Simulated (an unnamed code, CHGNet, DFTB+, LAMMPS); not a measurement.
## Diamond, LA phonon frequency at L

Reference value: 1029 cm⁻¹ (measured, temperature not stated, no zero-point or thermal correction, sources range from 1007 to 1034; as tabulated in arXiv:cond-mat/0412643).

| level (code) | value (cm⁻¹) | cell (Å³/atom) |
|---|---|---|
| LCBOP C.lcbop (LAMMPS) | 966 | 5.66 |
| DFTB cp2k-nonscc (DFTB+) | ? | 5.68 |
| CHGNet-r²SCAN (CHGNet) | 760 | 5.64 |
| LDA (unnamed code) | 1077 | 5.51 |
| PBE (unnamed code) | ? | 5.70 |
| PBE-D3(BJ) (unnamed code) | 1059 | 5.63 |
| r²SCAN (unnamed code) | 1059 | 5.64 |

### Question
What belongs in the gaps?

### Answer

- DFTB cp2k-nonscc (DFTB+), value (cm⁻¹): 1086
- PBE (unnamed code), value (cm⁻¹): 1039

Differences against the reference: LCBOP C.lcbop -6.1 %, DFTB cp2k-nonscc +5.5 %, CHGNet-r²SCAN -26 %, LDA +4.7 %, PBE +1.0 %, PBE-D3(BJ) +2.9 %, r²SCAN +2.9 %.

PBE is nearest to the printed reference. Levels that could each be the nearest, with a margin of 3.0 % (twice that between levels on opposite sides of the reference) picked here for doubts on the reference and the settings, and for temperature and zero-point motion: PBE (+1.0 %), PBE-D3(BJ) (+2.9 %), r²SCAN (+2.9 %), LCBOP C.lcbop (-6.1 %). CHGNet-r²SCAN (-26 %) misses by most. Within 5 %: LDA, PBE, PBE-D3(BJ), r²SCAN.

The reference has no zero-point or thermal correction, while the calculations are for a static lattice, so the differences are not the levels' errors alone.  DFTB cp2k-nonscc: this tight-binding set is not self-consistent in the charges. PBE-D3(BJ): the dispersion coefficients are held fixed in the derivatives. Each level is taken at its own relaxed cell. Cutoffs and k meshes differ between the levels. The unnamed code's density-functional and Hartree–Fock values are scalar-relativistic unless marked +SOC, with PAW data made under PBE.

Empirical potentials (LCBOP C.lcbop) are fitted to chosen data, which need not cover the solid at hand: agreement can be built in, and what lay outside the fit can be far off. Machine-learned potentials (CHGNet-r²SCAN) are trained on DFT data, which may include these solids.

Differences are worked out from the printed values.
